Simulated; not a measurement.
We consider rock-salt CsF, described by r²SCAN+SOC (plane waves, PAW).

Settings: plane-wave cutoff 560 eV, 10×10×10 k mesh, Fermi–Dirac smearing 0.01 eV, PAW data made under PBE.

Response to compression and expansion:

```tsv
V (Å³/atom)	P (GPa)	direct gap at Γ (eV)	smallest gap on the k mesh (eV)
25.523	1.88	6.804	6.113
26.066	1.18	6.686	6.148
26.609	0.55	6.572	6.179
27.152	0.00	6.464	6.123
27.695	-0.49	6.360	6.047
28.239	-0.92	6.260	5.974
28.782	-1.30	6.164	5.903
```

The fundamental gap (6.12 eV at the equilibrium volume, with added k points) lies elsewhere than Γ–Γ.

Measured, for comparison: band gap 9.9 eV (temperature not stated, not corrected to a static lattice, sources range from 9.90 to 10.00; as tabulated in Aguado et al. (1998), arXiv:cond-mat/9809176).

The program is a quantum-chemistry and plane-wave code.
